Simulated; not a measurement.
**NH4 (doublet): correlated methods under varied settings at distance N1–H4 along a hydrogen transfer = 1.164 Å**

What do other methods and options give for NH4 (doublet) at this geometry, and how long do they take?

Method: the settings change from run to run; program: unnamed code, Gaussian basis.

6 further runs of the same task are left out: 1 for a mislabelled method, 5 that didn't finish.

## (1) The geometry

The geometry derives from fragments relaxed apart (PBE0/def2-TZVP) and kept rigid, so it is no stationary point. A hydrogen atom is moved between rigid fragments.

5 atoms, charge 0, spin multiplicity 2.

Atoms are counted from 1 here; the program's logs count them from 0.

Bond lengths: N1–H2 1.012 Å, N1–H3 1.012 Å, N1–H4 1.164 Å. Angles: H2–N1–H3 107.1°, H2–N1–H4 107.1°, H3–N1–H4 107.1°.

## (2) MP2 on ROHF/def2-mTZVP

File in.yaml:

```yaml
crystal:
  periodic: [false, false, false]
  atoms:
    - {symbol: N, position_ang: [-0.144859, -0.031601, -0.049186]}
    - {symbol: H, position_ang: [-0.442138, 0.936233, -0.049186]}
    - {symbol: H, position_ang: [-0.442138, -0.433900, 0.831073]}
    - {symbol: H, position_ang: [1.019141, -0.031600, -0.049187]}
    - {symbol: H, position_ang: [1.878141, -0.031600, -0.049187]}
basis:
  gaussian: {orbitals: def2-mTZVP}
magnetization: {spin_polarized: false, initial_magnetization: 1}
correlation: {method: mp2, electrons: outside_noble_gas}
scf: {lower_state_search: off}
```

Command:

```bash
$ dft run in.yaml --threads 1 --pin off --events-out ev --progress --plain --max-ram 2393MiB
```

Output:

```text
Functional definition: HF
  name "HF"
  cite "Fock, Z. Phys. 61, 126 (1930) doi:10.1007/BF01340294"
  parent pbe
  exchange = exact_x
  correlation = 0
these checks for a lower state are left out or cut short: stability, starts, cluster_reference, orbital_swaps, neighbouring_geometries, increment
301 factors; integrals over basis functions are off by at most 1.1e-3 eV
mean field evaluation 1: about -1539.8289 eV, gradient 2.6e1 eV
mean field evaluation 2: about -1539.8296 eV, gradient 2.6e1 eV
mean field evaluation 4: about -1541.4975 eV, gradient 2.3e0 eV
mean field evaluation 8: about -1541.5197 eV, gradient 2.6e-1 eV
mean field evaluation 16: about -1541.5240 eV, gradient 2.6e-6 eV
mean field -1541.52402275 eV, -56.6499629536 hartree, gradient 2.6e-6 eV, S^2 0.750000; 0 other end points of the search recorded, 0 dependent functions left out
1 core orbitals not correlated: weight in the atoms' cores, before any rotation towards them, 1.000 or more for the frozen orbitals, at most 0.000 for the correlated occupied ones
reference -1541.52402275 eV, -56.6499629536 hartree; 5, 4 occupied and 25, 26 virtual orbitals, 301 factors
second order -5.21461301 eV of doubles, -0.15760015 eV of singles
Total energy: -1546.89623591 eV, -56.8473881456 hartree
Checks for a lower state left out: stability, starts, cluster_reference, orbital_swaps, neighbouring_geometries, increment
```

Wall time 0.12 s (1 thread of Arm Neoverse V1, shared host).

## (3) CCSD on ROHF/STO-3G

Edit in.yaml of step 2 so:

```diff
@@ -9,5 +9,5 @@
 basis:
-  gaussian: {orbitals: def2-mTZVP}
+  gaussian: {orbitals: STO-3G, point_charges: [{charge: -0.50, position_ang: [6.483, 0.059, 0.678]}]}
 magnetization: {spin_polarized: false, initial_magnetization: 1}
-correlation: {method: mp2, electrons: outside_noble_gas}
-scf: {lower_state_search: off}
+correlation: {method: ccsd, electrons: outside_noble_gas, diis_vectors: 2}
+accuracy: high
```

The command is unchanged.

Output, cut to the lines that bear on the results:

```text
Functional definition: HF
  name "HF"
  cite "Fock, Z. Phys. 61, 126 (1930) doi:10.1007/BF01340294"
  parent pbe
[...]
125 factors; integrals over basis functions are off by at most 1.5e-8 eV
[...]
mean field -1520.54961492 eV, -55.8791676829 hartree, gradient 9.0e-8 eV, S^2 0.750000; 1 other end points of the search recorded, 0 dependent functions left out
determinant -1520.54961492 eV, -55.8791676829 hartree, with singles and doubles -1522.82095197 eV, -55.9626377798 hartree
determinant -1517.72752971 eV, -55.7754579640 hartree, with singles and doubles -1519.68968390 eV, -55.8475658008 hartree
1 core orbitals not correlated: weight in the atoms' cores, before any rotation towards them, 1.000 or more for the frozen orbitals, at most 0.000 for the correlated occupied ones
reference -1520.54961492 eV, -55.8791676829 hartree; 5, 4 occupied and 3, 4 virtual orbitals, 125 factors
second order -1.48826502 eV of doubles, -0.16759998 eV of singles
cycle   1  -2.27134790 eV  change   -1.1e-5 eV  update   6.2e-4
[...]
cycle  21  -2.27138409 eV  change   1.7e-10 eV  update  3.3e-10
Total energy: -1522.82099901 eV, -55.9626395085 hartree
```

It took 0.15 s on 1 thread of Arm Neoverse V1, shared host.

From the report: correlation -2.2714 eV; T1 0.024; largest double amplitude 0.08.

## (4) CASSCF(1,2)/6-31G

Edit in.yaml of step 3 so:

```diff
@@ -9,5 +9,4 @@
 basis:
-  gaussian: {orbitals: STO-3G, point_charges: [{charge: -0.50, position_ang: [6.483, 0.059, 0.678]}]}
+  gaussian: {orbitals: 6-31G}
 magnetization: {spin_polarized: false, initial_magnetization: 1}
-correlation: {method: ccsd, electrons: outside_noble_gas, diis_vectors: 2}
-accuracy: high
+correlation: {active_space: {window: {electrons: 1, orbitals: 2}}}
```

The command is unchanged.

Output:

```text
Functional definition: HF
  name "HF"
  cite "Fock, Z. Phys. 61, 126 (1930) doi:10.1007/BF01340294"
  parent pbe
  exchange = exact_x
  correlation = 0
260 factors; integrals over basis functions are off by at most 6.5e-4 eV
mean field evaluation 1: about -1539.0982 eV, gradient 2.1e1 eV
mean field evaluation 2: about -1539.0970 eV, gradient 2.1e1 eV
mean field evaluation 4: about -1540.2630 eV, gradient 2.0e0 eV
mean field evaluation 8: about -1540.2800 eV, gradient 3.5e-2 eV
mean field -1540.28005699 eV, -56.6042480552 hartree, gradient 2.7e-6 eV, S^2 0.750000; 0 other end points of the search recorded, 0 dependent functions left out
reference -1540.28005699 eV, -56.6042480552 hartree; 6, 5 occupied and 11, 12 virtual orbitals, 260 factors
state -1540.28005699 eV, -56.6042480552 hartree
Total energy: -1540.28005699 eV, -56.6042480552 hartree
```

It took 0.12 s on 1 thread of Arm Neoverse V1, shared host.

From the report: 2 determinants; active occupations 1.00, 0.00. With so small a space the active step adds no correlation: the energy is the mean field's.

## (5) BCCD(T) on UHF/6-31G

Edit in.yaml of step 4 so:

```diff
@@ -10,3 +10,5 @@
   gaussian: {orbitals: 6-31G}
-magnetization: {spin_polarized: false, initial_magnetization: 1}
-correlation: {active_space: {window: {electrons: 1, orbitals: 2}}}
+magnetization: {spin_polarized: true, initial_magnetization: 1}
+correlation: {method: bccd_t, electrons: valence}
+scf: {omitted_lower_state_checks: [cluster_reference]}
+output: {forces: true}
```

The command is unchanged.

Output, cut to the lines that bear on the results:

```text
Functional definition: HF
  name "HF"
  cite "Fock, Z. Phys. 61, 126 (1930) doi:10.1007/BF01340294"
  parent pbe
[...]
260 factors; integrals over basis functions are off by at most 6.5e-4 eV
[...]
mean field -1540.56629078 eV, -56.6147669529 hartree, gradient 2.9e-6 eV, S^2 0.780002; 0 other end points of the search recorded, 0 dependent functions left out
1 core orbitals not correlated: weight in the atoms' cores, before any rotation towards them, 1.000 or more for the frozen orbitals, at most 0.000 for the correlated occupied ones
reference -1540.56629078 eV, -56.6147669529 hartree; 5, 4 occupied and 11, 12 virtual orbitals, 260 factors
second order -3.21959379 eV of doubles, -0.00000000 eV of singles
cycle   1  -3.50231164 eV  change   -2.8e-1 eV  update   4.9e-2
[...]
cycle  13  -3.70085864 eV  change    1.3e-6 eV  update   1.2e-6
perturbative correction -0.05616074 eV, -0.0020638691 hartree
[...]
Total energy: -1544.32331016 eV, -56.7528348683 hartree
Atom 0 at    -0.144859    -0.031601    -0.049186 Å, force    -0.938063    -0.302787    -0.471290 eV/Å
Atom 1 at    -0.442138     0.936233    -0.049186 Å, force    -0.074254     0.906901    -0.191630 eV/Å
Atom 2 at    -0.442138    -0.433900     0.831073 Å, force    -0.074254    -0.551263     0.745186 eV/Å
Atom 3 at     1.019141    -0.031600    -0.049187 Å, force    -1.302666    -0.198663    -0.309220 eV/Å
Atom 4 at     1.878141    -0.031600    -0.049187 Å, force     2.389236     0.145811     0.226955 eV/Å
Dipole moment:    -0.028641     0.232846     0.362428 e Å
Checks for a lower state left out: cluster_reference
```

Wall time 0.54 s (1 thread of Arm Neoverse V1, shared host).

From the report: ⟨S²⟩ of the determinant 0.780 (pure doublet: 0.75); correlation -3.7570 eV; largest double amplitude 0.05.

## (6) CCSDT(Q)/B on ROHF/STO-3G

Edit in.yaml of step 5 so:

```diff
@@ -9,6 +9,5 @@
 basis:
-  gaussian: {orbitals: 6-31G}
-magnetization: {spin_polarized: true, initial_magnetization: 1}
-correlation: {method: bccd_t, electrons: valence}
-scf: {omitted_lower_state_checks: [cluster_reference]}
-output: {forces: true}
+  gaussian: {orbitals: STO-3G}
+magnetization: {spin_polarized: false, initial_magnetization: 1}
+hamiltonian: {pseudopotentials: {relativity: scalar}}
+correlation: {method: ccsdt_q_b, electrons: outside_noble_gas}
```

The command is unchanged.

Output, cut to the lines that bear on the results:

```text
Functional definition: HF
  name "HF"
  cite "Fock, Z. Phys. 61, 126 (1930) doi:10.1007/BF01340294"
  parent pbe
[...]
124 factors; integrals over basis functions are off by at most 4.5e-8 eV
[...]
mean field -1521.14764662 eV, -55.9011449425 hartree, gradient 1.7e-6 eV, S^2 0.750000; 0 other end points of the search recorded, 0 dependent functions left out
1 core orbitals not correlated: weight in the atoms' cores, before any rotation towards them, 1.000 or more for the frozen orbitals, at most 0.000 for the correlated occupied ones
reference -1521.14764662 eV, -55.9011449425 hartree; 5, 4 occupied and 3, 4 virtual orbitals, 124 factors
second order -1.49312209 eV of doubles, -0.16583638 eV of singles
cycle   1  -2.06398215 eV  change   -4.0e-1 eV  update   4.7e-2
[...]
cycle  13  -2.28921451 eV  change   -1.1e-6 eV  update   2.5e-7
perturbative correction -0.00143040 eV, -0.0000525661 hartree
Total energy: -1523.43829153 eV, -55.9853245902 hartree
Relativity: scalar
```

Run time: 1.7 s. Hardware: 1 thread of Arm Neoverse V1, shared host.

From the report: correlation -2.2906 eV; T1 0.022; largest double amplitude 0.08.

## (7) CCSDT(Q)/6-31G

Edit in.yaml of step 6 so:

```diff
@@ -9,5 +9,6 @@
 basis:
-  gaussian: {orbitals: STO-3G}
-magnetization: {spin_polarized: false, initial_magnetization: 1}
-hamiltonian: {pseudopotentials: {relativity: scalar}}
-correlation: {method: ccsdt_q_b, electrons: outside_noble_gas}
+  gaussian: {orbitals: 6-31G, point_charges: [{charge: 0.50, position_ang: [5.531, -0.328, 0.642]}]}
+magnetization: {spin_polarized: true, initial_magnetization: 1}
+hamiltonian: {xc: {name: PBE}}
+correlation: {method: ccsdt_q, electrons: all, diis_vectors: 4}
+output: {forces: true}
```

Same command.

Output, cut to the lines that bear on the results:

```text
Functional definition: PBE
  name "PBE"
  cite "Perdew, Burke & Ernzerhof, Phys. Rev. Lett. 77, 3865 (1996) doi:10.1103/PhysRevLett.77.3865"
  parent pbe
[...]
393 factors; integrals over basis functions are off by at most 5.3e-8 eV
[...]
mean field -1549.26158447 eV, -56.9343131022 hartree, gradient 1.0e-5 eV, S^2 0.753458; 1 other end points of the search recorded, 0 dependent functions left out
reference -1540.27490680 eV, -56.6040587891 hartree; 6, 5 occupied and 11, 12 virtual orbitals, 393 factors
second order -3.50270004 eV of doubles, -0.19587092 eV of singles
cycle   1  -3.84179077 eV  change   -1.4e-1 eV  update   5.1e-2
[...]
cycle  17  -4.10826572 eV  change   -3.0e-7 eV  update   4.6e-7
perturbative correction -0.00914872 eV, -0.0003362091 hartree
[...]
Total energy: -1544.39232124 eV, -56.7553709788 hartree
Atom 0 at    -0.144859    -0.031601    -0.049186 Å, force    -0.974265    -0.294197    -0.449430 eV/Å
Atom 1 at    -0.442138     0.936233    -0.049186 Å, force    -0.113214     0.929058    -0.207531 eV/Å
Atom 2 at    -0.442138    -0.433900     0.831073 Å, force    -0.119608    -0.568245     0.764436 eV/Å
Atom 3 at     1.019141    -0.031600    -0.049187 Å, force    -1.122524    -0.236736    -0.378843 eV/Å
Atom 4 at     1.878141    -0.031600    -0.049187 Å, force     2.348224     0.174848     0.287957 eV/Å
Dipole moment:    -0.121251     0.236399     0.364333 e Å
```

It took 15 s on 1 thread of Arm Neoverse V1, shared host.

From the report: ⟨S²⟩ of the determinant 0.753 (pure doublet: 0.75); correlation -4.1174 eV; T1 0.025; largest double amplitude 0.05. The orbitals are Kohn-Sham ones, so correlation energy and T1 don't compare with those on Hartree-Fock orbitals.

## (8) CCSDT(Q) on ROHF/def2-mTZVP

File in.yaml:

```yaml
crystal:
  periodic: [false, false, false]
  atoms:
    - {symbol: N, position_ang: [-0.144859, -0.031601, -0.049186]}
    - {symbol: H, position_ang: [-0.442138, 0.936233, -0.049186]}
    - {symbol: H, position_ang: [-0.442138, -0.433900, 0.831073]}
    - {symbol: H, position_ang: [1.019141, -0.031600, -0.049187]}
    - {symbol: H, position_ang: [1.878141, -0.031600, -0.049187]}
basis:
  gaussian: {orbitals: def2-mTZVP}
magnetization: {spin_polarized: false, initial_magnetization: 1}
correlation: {method: ccsdt_q, electrons: outside_noble_gas, diis_vectors: 4}
output: {forces: true}
```

Same command.

Output, cut to the lines that bear on the results:

```text
Functional definition: HF
  name "HF"
  cite "Fock, Z. Phys. 61, 126 (1930) doi:10.1007/BF01340294"
  parent pbe
[...]
508 factors; integrals over basis functions are off by at most 2.6e-7 eV
[...]
mean field -1541.52403022 eV, -56.6499632280 hartree, gradient 1.8e-6 eV, S^2 0.750000; 0 other end points of the search recorded, 0 dependent functions left out
1 core orbitals not correlated: weight in the atoms' cores, before any rotation towards them, 1.000 or more for the frozen orbitals, at most 0.000 for the correlated occupied ones
reference -1541.52403022 eV, -56.6499632280 hartree; 5, 4 occupied and 25, 26 virtual orbitals, 508 factors
second order -5.21463614 eV of doubles, -0.15759997 eV of singles
cycle   1  -5.59546180 eV  change   -2.2e-1 eV  update   5.8e-2
[...]
cycle  19  -5.95989753 eV  change   -7.7e-7 eV  update   8.5e-7
perturbative correction -0.00844469 eV, -0.0003103367 hartree
[...]
Total energy: -1547.49237244 eV, -56.8692957591 hartree
Atom 0 at    -0.144859    -0.031601    -0.049186 Å, force    -0.898613    -0.540153    -0.840753 eV/Å
Atom 1 at    -0.442138     0.936233    -0.049186 Å, force     0.115112     0.614929     0.108581 eV/Å
Atom 2 at    -0.442138    -0.433900     0.831073 Å, force     0.115112    -0.156852     0.604422 eV/Å
Atom 3 at     1.019141    -0.031600    -0.049187 Å, force    -1.840958    -0.041023    -0.063851 eV/Å
Atom 4 at     1.878141    -0.031600    -0.049187 Å, force     2.509347     0.123098     0.191602 eV/Å
Dipole moment:    -0.035771     0.194664     0.302997 e Å
```

Run time: 64 s. Hardware: 1 thread of Arm Neoverse V1, shared host; peak memory 0.72 GiB.

From the report: correlation -5.9683 eV; T1 0.021; largest double amplitude 0.04.

## (9) All runs side by side

Where basis and cores are those of an earlier FCI/6-31G run (-1544.3388 eV), and the state is the same kind, the miss against it is given.

```csv
level,correlated,functions,energy (eV),from FCI (meV),time
MP2 on ROHF/def2-mTZVP,outside noble gas,31,-1546.8962,,0.12 s
CCSD on ROHF/STO-3G (beside a point charge),outside noble gas,9,-1522.8210,,0.15 s
"CASSCF(1,2)/6-31G",,17,-1540.2801,4058.8,0.12 s
BCCD(T) on UHF/6-31G,valence,17,-1544.3233,15.5,0.54 s
CCSDT(Q)/B on ROHF/STO-3G (relativity set),outside noble gas,9,-1523.4383,,1.7 s
"CCSDT(Q)/6-31G (beside a point charge, on PBE orbitals)",all,17,-1544.3923,,15 s
CCSDT(Q) on ROHF/def2-mTZVP,outside noble gas,31,-1547.4924,,64 s
```

## (10) Outcome

| quantity | value |
| --- | --- |
| runs | 7 |
| quickest | MP2 on ROHF/def2-mTZVP, 0.12 s |
| slowest | CCSDT(Q) on ROHF/def2-mTZVP, 64 s |

What this shows: Total energies in different bases, with other cores or another treatment of relativity can't be set against each other. CCSDT(Q) on ROHF/def2-mTZVP took 530 times as long as MP2 on ROHF/def2-mTZVP; the jobs differ in more than the method. Hartree-Fock, CASSCF and CASCI lack dynamic correlation by design.
